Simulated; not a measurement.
**ZrS3 (P2₁/m, No. 11; cell taken from a computed entry)**

These are LDA (plane waves, PAW) values and carry that method's errors.

Settings: plane-wave cutoff 520 eV, 8×10×4 k mesh (along the axes of the cell as run), Fermi–Dirac smearing 0.01 eV, scalar-relativistic PAW data made under PBE.

Cell: relaxed with PBEsol: a = 5.0796 Å, b = 3.6012 Å, c = 9.0903 Å, α = 90.00°, β = 97.09°, γ = 90.00°.

```
Quantity                                      Result
-------------------------------------------  -------
band gap                                     0.88 eV
smallest direct gap on the k points sampled  1.03 eV
Γ–Γ gap                                      1.09 eV
```

Measured, for comparison: band gap 1.91 eV (temperature not stated, the source names no phase, not corrected to a static lattice, measured, cited, our sources range from 1.91 to 2.00; as tabulated in Island et al. (2017), arXiv:1702.01865).

Note: cell and atoms aren't relaxed at this level (largest force component 0.09 eV/Å, pressure -2.2 GPa); this cell isn't known to be the ambient phase, and symmetry holds it in the calculation.

Spin–orbit coupling is not included.

Computing time: very roughly 2.3 core-minutes.

The program is an electronic-structure code.
